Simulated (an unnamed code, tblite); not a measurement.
## Rock-salt KBr: properties by level of theory

Reference values: lattice constant a 6.541 Å (measured, low temperature, zero-point motion not removed; as tabulated in Doll and Stoll (1998), arXiv:cond-mat/9801031); bulk modulus 17.9 GPa (measured, 0 K, extrapolated to 0 K; as tabulated in Doll and Stoll (1998), arXiv:cond-mat/9801031).

| level (code) | lattice constant a (Å) | bulk modulus B0 (GPa) |
|---|---|---|
| GFN2-xTB (tblite) | 6.902 | 9.13 |
| LDA (unnamed code) | ? | ? |
| PBE0 (unnamed code) | 6.663 | 14.2 |
| Hartree–Fock (unnamed code) | 6.895 | 12.1 |

**Question.** Fill in the missing entries.

**Answer.** 
- LDA (unnamed code), lattice constant a (Å): 6.372
- LDA (unnamed code), bulk modulus B0 (GPa): 20.3

Differences from the reference values (errors of the level alone only where the reference is corrected to a static lattice):

```csv
level,lattice constant a (%),bulk modulus (%)
GFN2-xTB,+5.52,-49
LDA,-2.58,+13.4
PBE0,+1.87,-21
Hartree–Fock,+5.41,-32
```

Nearest: lattice constant a, not ranked (one source); bulk modulus, not ranked (one source).

Caveats: the cell's volume is over a tenth larger than the measured one, in the same rock-salt phase (Hartree–Fock, which leaves out electron correlation and so dispersion, and GFN2-xTB); the method was fitted mainly to molecules (GFN2-xTB); the run uses a supercell at the zone centre in place of a k mesh (GFN2-xTB). The unnamed code's density-functional and Hartree–Fock values are scalar-relativistic unless marked +SOC, with PAW data made under PBE.

Differences are worked out from the printed values.

The computed numbers hold no vibrational or temperature effects.
